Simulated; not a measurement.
**H₃O+ (singlet): one geometry, many settings at scale of all distances = 1.130**

Aim: run H₃O+ (singlet) at one geometry under a spread of methods and options, and see what each costs and gives.

Program: an electronic-structure code, Gaussian basis. Level of theory: the settings change from run to run. These are calculated values, not measurements.

17 further runs of the same task are left out: 1 for a known fault of the program, 13 that didn't finish, 3 set aside as unsound or not needed. Runs told in other sessions of the task aren't counted.

### 1 The geometry

The geometry derives from a PBE0/def2-TZVP stationary point (not a proven minimum). All distances are scaled together.

4 atoms, charge 1, spin multiplicity 1.

Atoms are counted from 1 here; the program's logs count them from 0.

Bond lengths: O1–H2 1.105 Å, O1–H3 1.105 Å, O1–H4 1.105 Å. Angles: H2–O1–H3 113.0°, H2–O1–H4 113.0°, H3–O1–H4 113.0°.

### 2 NEVPT2(4,5)/6-31G

Contents of in.yaml:

```yaml
crystal:
  periodic: [false, false, false]
  atoms:
    - {symbol: O, position_ang: [0.000177, -0.000118, -0.047373]}
    - {symbol: H, position_ang: [1.063365, 0.016012, 0.254595]}
    - {symbol: H, position_ang: [-0.546406, 0.914646, 0.246340]}
    - {symbol: H, position_ang: [-0.519771, -0.928786, 0.251028]}
basis:
  gaussian: {orbitals: 6-31G}
total_charge: 1
correlation: {method: sc_nevpt2, electrons: valence, active_space: {window: {electrons: 4, orbitals: 5}}}
output: {forces: true}
```

On the command line:

```sh
$ dft run in.yaml --threads 1 --pin off --events-out ev --progress --plain --max-ram 2393MiB
```

The program printed:

```text
Functional definition: HF
  name "HF"
  cite "Fock, Z. Phys. 61, 126 (1930) doi:10.1007/BF01340294"
  parent pbe
  exchange = exact_x
  correlation = 0
171 factors; integrals over basis functions are off by at most 2.4e-4 eV
mean field evaluation 1: about -2068.5219 eV, gradient 5.7e1 eV
mean field evaluation 2: about -2068.5197 eV, gradient 5.7e1 eV
mean field evaluation 4: about -2074.3039 eV, gradient 1.4e0 eV
mean field evaluation 8: about -2074.3135 eV, gradient 3.6e-3 eV
mean field -2074.31350032 eV, -76.2296151166 hartree, gradient 1.2e-6 eV, S^2 0.000000; 0 other end points of the search recorded, 0 dependent functions left out
reference -2074.31350032 eV, -76.2296151166 hartree; 5, 5 occupied and 10, 10 virtual orbitals, 171 factors
state -2075.97043397 eV, -76.2905063053 hartree
state -2075.97043397 eV, -76.2905063053 hartree; corrected -2078.15875312 eV, -76.3709255506 hartree
the calculation of the forces begins
Total energy: -2078.15875312 eV, -76.3709255506 hartree
Atom 0 at     0.000177    -0.000118    -0.047373 Å, force     0.314577     0.012550     3.147656 eV/Å
Atom 1 at     1.063365     0.016012     0.254595 Å, force    -3.723243    -0.056653    -1.123538 eV/Å
Atom 2 at    -0.546406     0.914646     0.246340 Å, force     1.745918    -2.856075    -1.004740 eV/Å
Atom 3 at    -0.519771    -0.928786     0.251028 Å, force     1.662747     2.900178    -1.019378 eV/Å
Dipole moment:     0.018765     0.001387     0.438835 e Å
```

Wall time 0.45 s (1 thread of Arm Neoverse V1, shared host).

From the report: 52 determinants; active occupations 1.97, 1.97, 0.03, 0.03, 0.00.

### 3 CISDTQ/6-31G

in.yaml: that of step 2 with these lines changed.

```diff
@@ -8,5 +8,4 @@
 basis:
-  gaussian: {orbitals: 6-31G}
+  gaussian: {orbitals: 6-31G, fitting: {mean_field: def2-universal-jkfit}}
 total_charge: 1
-correlation: {method: sc_nevpt2, electrons: valence, active_space: {window: {electrons: 4, orbitals: 5}}}
-output: {forces: true}
+correlation: {active_space: {ras: {orbitals: [4, 0, 10], electrons: 8, max_holes: 4, max_particles: 4}, fixed_orbitals: true}}
```

Same command.

The program printed:

```text
Functional definition: HF
  name "HF"
  cite "Fock, Z. Phys. 61, 126 (1930) doi:10.1007/BF01340294"
  parent pbe
  exchange = exact_x
  correlation = 0
131 factors; integrals over basis functions are off by at most 4.7e-2 eV
mean field evaluation 1: about -2068.5015 eV, gradient 5.7e1 eV
mean field evaluation 2: about -2071.8411 eV, gradient 3.9e1 eV
mean field evaluation 4: about -2074.3129 eV, gradient 2.6e-1 eV
mean field -2074.31325187 eV, -76.2296059863 hartree, gradient 1.2e-6 eV, S^2 0.000000; 0 other end points of the search recorded, 0 dependent functions left out
reference -2074.31325187 eV, -76.2296059863 hartree; 5, 5 occupied and 10, 10 virtual orbitals, 131 factors
state -2078.46442043 eV, -76.3821586171 hartree
Total energy: -2078.46442043 eV, -76.3821586171 hartree
```

Wall time 0.48 s (1 thread of Arm Neoverse V1, shared host).

From the report: 68,449 determinants.

### 4 CCSD on RHF/def2-SVP

Contents of in.yaml:

```yaml
crystal:
  periodic: [false, false, false]
  atoms:
    - {symbol: O, position_ang: [0.000177, -0.000118, -0.047373]}
    - {symbol: H, position_ang: [1.063365, 0.016012, 0.254595]}
    - {symbol: H, position_ang: [-0.546406, 0.914646, 0.246340]}
    - {symbol: H, position_ang: [-0.519771, -0.928786, 0.251028]}
basis:
  gaussian: {orbitals: def2-SVP}
total_charge: 1
magnetization: {spin_polarized: false}
correlation: {method: ccsd, electrons: valence, diis_vectors: 2}
accuracy: high
```

Same command.

The program printed:

```text
Functional definition: HF
  name "HF"
  cite "Fock, Z. Phys. 61, 126 (1930) doi:10.1007/BF01340294"
  parent pbe
  exchange = exact_x
  correlation = 0
580 factors; integrals over basis functions are off by at most 3.0e-9 eV
mean field evaluation 1: about -2067.5465 eV, gradient 5.8e1 eV
mean field evaluation 2: about -2067.5455 eV, gradient 5.8e1 eV
mean field evaluation 4: about -2073.6075 eV, gradient 1.8e0 eV
mean field evaluation 8: about -2073.6195 eV, gradient 7.0e-2 eV
mean field evaluation 16: about -2071.1426 eV, gradient 3.9e1 eV
mean field -2073.61956180 eV, -76.2041133462 hartree, gradient 6.7e-9 eV, S^2 0.000000; 0 other end points of the search recorded, 0 dependent functions left out
1 core orbitals not correlated: weight in the atoms' cores, before any rotation towards them, 1.000 or more for the frozen orbitals, at most 0.000 for the correlated occupied ones
reference -2073.61956180 eV, -76.2041133462 hartree; 4, 4 occupied and 24, 24 virtual orbitals, 580 factors
second order -5.82331927 eV of doubles, -0.00000000 eV of singles
cycle   1  -5.93362475 eV  change   -1.1e-1 eV  update   4.2e-2
cycle   2  -6.07801842 eV  change   -1.4e-1 eV  update   1.4e-2
cycle   3  -6.10524436 eV  change   -2.7e-2 eV  update   5.3e-3
cycle   4  -6.10614222 eV  change   -9.0e-4 eV  update   1.2e-3
cycle   5  -6.10591622 eV  change    2.3e-4 eV  update   5.9e-4
cycle   6  -6.10560211 eV  change    3.1e-4 eV  update   2.3e-4
cycle   7  -6.10531736 eV  change    2.8e-4 eV  update   1.0e-4
cycle   8  -6.10526963 eV  change    4.8e-5 eV  update   3.1e-5
cycle   9  -6.10521557 eV  change    5.4e-5 eV  update   1.4e-5
cycle  10  -6.10520818 eV  change    7.4e-6 eV  update   5.2e-6
cycle  11  -6.10520428 eV  change    3.9e-6 eV  update   2.7e-6
cycle  12  -6.10520390 eV  change    3.8e-7 eV  update   1.2e-6
cycle  13  -6.10520412 eV  change   -2.2e-7 eV  update   3.0e-7
cycle  14  -6.10520449 eV  change   -3.7e-7 eV  update   1.6e-7
cycle  15  -6.10520457 eV  change   -7.9e-8 eV  update   4.8e-8
cycle  16  -6.10520457 eV  change  -5.8e-10 eV  update   2.3e-8
cycle  17  -6.10520460 eV  change   -3.4e-8 eV  update   1.2e-8
cycle  18  -6.10520400 eV  change    6.0e-7 eV  update   7.5e-8
cycle  19  -6.10520399 eV  change    1.4e-8 eV  update   2.0e-8
cycle  20  -6.10520396 eV  change    3.2e-8 eV  update   5.9e-9
cycle  21  -6.10520396 eV  change    2.4e-9 eV  update   1.6e-9
cycle  22  -6.10520395 eV  change    1.7e-9 eV  update  4.5e-10
cycle  23  -6.10520395 eV  change   1.3e-10 eV  update  1.3e-10
Total energy: -2079.72476575 eV, -76.4284754532 hartree
```

Run time: 0.3 s. Hardware: 1 thread of Arm Neoverse V1, shared host.

From the report: correlation -6.1052 eV; T1 0.009; largest double amplitude 0.05.

### 5 CCSD(T) on RHF/x2c-TZVPPall

in.yaml: that of step 4 with these lines changed.

```diff
@@ -8,6 +8,5 @@
 basis:
-  gaussian: {orbitals: def2-SVP}
+  gaussian: {orbitals: x2c-TZVPPall}
 total_charge: 1
 magnetization: {spin_polarized: false}
-correlation: {method: ccsd, electrons: valence, diis_vectors: 2}
-accuracy: high
+correlation: {method: ccsd_t, electrons: all}
```

Same command.

The program printed:

```text
Functional definition: HF
  name "HF"
  cite "Fock, Z. Phys. 61, 126 (1930) doi:10.1007/BF01340294"
  parent pbe
  exchange = exact_x
  correlation = 0
431 factors; integrals over basis functions are off by at most 9.4e-4 eV
mean field evaluation 1: about -2070.9670 eV, gradient 6.5e1 eV
mean field evaluation 2: about -2070.9669 eV, gradient 6.5e1 eV
mean field evaluation 4: about -2077.5592 eV, gradient 1.9e0 eV
mean field evaluation 8: about -2077.5752 eV, gradient 8.5e-2 eV
mean field evaluation 16: about -2077.5753 eV, gradient 5.2e-1 eV
mean field -2077.57528778 eV, -76.3494835949 hartree, gradient 9.5e-6 eV, S^2 0.000000; 0 other end points of the search recorded, 0 dependent functions left out
reference -2077.57528778 eV, -76.3494835949 hartree; 5, 5 occupied and 68, 68 virtual orbitals, 431 factors
second order -7.80202277 eV of doubles, -0.00000000 eV of singles
cycle   1  -7.80741309 eV  change   -5.4e-3 eV  update   4.4e-2
cycle   2  -7.97055861 eV  change   -1.6e-1 eV  update   1.3e-2
cycle   3  -8.00157724 eV  change   -3.1e-2 eV  update   5.6e-3
cycle   4  -8.00054515 eV  change    1.0e-3 eV  update   1.2e-3
cycle   5  -8.00150599 eV  change   -9.6e-4 eV  update   5.5e-4
cycle   6  -8.00154717 eV  change   -4.1e-5 eV  update   1.9e-4
cycle   7  -8.00148387 eV  change    6.3e-5 eV  update   5.4e-5
cycle   8  -8.00146911 eV  change    1.5e-5 eV  update   1.1e-5
cycle   9  -8.00146287 eV  change    6.2e-6 eV  update   2.5e-6
perturbative correction -0.22442604 eV, -0.0082475049 hartree
Total energy: -2085.80117670 eV, -76.6517794367 hartree
Relativity: scalar
```

Wall time 0.78 s (1 thread of Arm Neoverse V1, shared host).

From the report: correlation -8.2259 eV; T1 0.007; largest double amplitude 0.03.

### 6 CCSDT(Q)/B on UHF/6-31G

in.yaml: that of step 5 with these lines changed.

```diff
@@ -8,5 +8,6 @@
 basis:
-  gaussian: {orbitals: x2c-TZVPPall}
+  gaussian: {orbitals: 6-31G}
 total_charge: 1
-magnetization: {spin_polarized: false}
-correlation: {method: ccsd_t, electrons: all}
+magnetization: {spin_polarized: true, initial_magnetization: 0}
+correlation: {method: ccsdt_q_b, electrons: outside_noble_gas, diis_vectors: 4}
+scf: {omitted_lower_state_checks: [cluster_reference]}
```

Same command.

The program printed:

```text
Functional definition: HF
  name "HF"
  cite "Fock, Z. Phys. 61, 126 (1930) doi:10.1007/BF01340294"
  parent pbe
  exchange = exact_x
  correlation = 0
these checks for a lower state are left out or cut short: cluster_reference
279 factors; integrals over basis functions are off by at most 2.2e-8 eV
mean field evaluation 1: about -2068.5219 eV, gradient 4.0e1 eV
mean field evaluation 2: about -2068.5197 eV, gradient 4.0e1 eV
mean field evaluation 4: about -2074.3039 eV, gradient 9.7e-1 eV
mean field evaluation 8: about -2074.3135 eV, gradient 2.5e-3 eV
mean field -2074.31352035 eV, -76.2296158526 hartree, gradient 3.1e-6 eV, S^2 0.000000; 0 other end points of the search recorded, 0 dependent functions left out
1 core orbitals not correlated: weight in the atoms' cores, before any rotation towards them, 1.000 or more for the frozen orbitals, at most 0.000 for the correlated occupied ones
reference -2074.31352035 eV, -76.2296158526 hartree; 4, 4 occupied and 10, 10 virtual orbitals, 279 factors
second order -3.89447524 eV of doubles, -0.00000000 eV of singles
cycle   1  -3.92165101 eV  change   -2.7e-2 eV  update   4.8e-2
cycle   2  -4.09110577 eV  change   -1.7e-1 eV  update   1.8e-2
cycle   3  -4.14479383 eV  change   -5.4e-2 eV  update   8.0e-3
cycle   4  -4.14341918 eV  change    1.4e-3 eV  update   1.6e-3
cycle   5  -4.14327034 eV  change    1.5e-4 eV  update   7.7e-4
cycle   6  -4.14329154 eV  change   -2.1e-5 eV  update   2.5e-4
cycle   7  -4.14336996 eV  change   -7.8e-5 eV  update   1.0e-4
cycle   8  -4.14340541 eV  change   -3.5e-5 eV  update   2.9e-5
cycle   9  -4.14343261 eV  change   -2.7e-5 eV  update   1.1e-5
cycle  10  -4.14343669 eV  change   -4.1e-6 eV  update   3.9e-6
cycle  11  -4.14344006 eV  change   -3.4e-6 eV  update   1.2e-6
cycle  12  -4.14344116 eV  change   -1.1e-6 eV  update   5.9e-7
cycle  13  -4.14344157 eV  change   -4.1e-7 eV  update   2.0e-7
perturbative correction -0.01625601 eV, -0.0005973974 hartree
Total energy: -2078.47321793 eV, -76.3824819193 hartree
Checks for a lower state left out: cluster_reference
```

Wall time 2.2 s (1 thread of Arm Neoverse V1, shared host).

From the report: ⟨S²⟩ of the determinant 0.000 (pure singlet: 0.00); correlation -4.1597 eV; T1 0.010; largest double amplitude 0.05.

### 7 All runs side by side

Where basis and cores are those of an earlier FCI/6-31G run (-2078.4724 eV), and the records show the same count of frozen orbitals and kind of state, the miss against it is given; a blank cell means that this couldn't be shown.

```csv
level,correlated,functions,energy (eV),from FCI (meV),time
"NEVPT2(4,5)/6-31G",valence,15,-2078.1588,,0.45 s
CISDTQ/6-31G,outside noble gas,15,-2078.4644,8.0,0.48 s
CCSD on RHF/def2-SVP,valence,29,-2079.7248,,0.3 s
CCSD(T) on RHF/x2c-TZVPPall,all,73,-2085.8012,,0.78 s
CCSDT(Q)/B on UHF/6-31G,outside noble gas,15,-2078.4732,-0.8,2.2 s
```

### 8 Outcome

| quantity | value |
| --- | --- |
| runs | 5 |
| quickest | CCSD on RHF/def2-SVP, 0.3 s |
| slowest | CCSDT(Q)/B on UHF/6-31G, 2.2 s |

In words: Total energies in different bases, with other cores or another treatment of relativity can't be set against each other. CCSDT(Q)/B on UHF/6-31G took 7 times as long as CCSD on RHF/def2-SVP; the jobs differ in more than the method. Among the correlated runs with a miss given, it spans -1 to +8 meV.
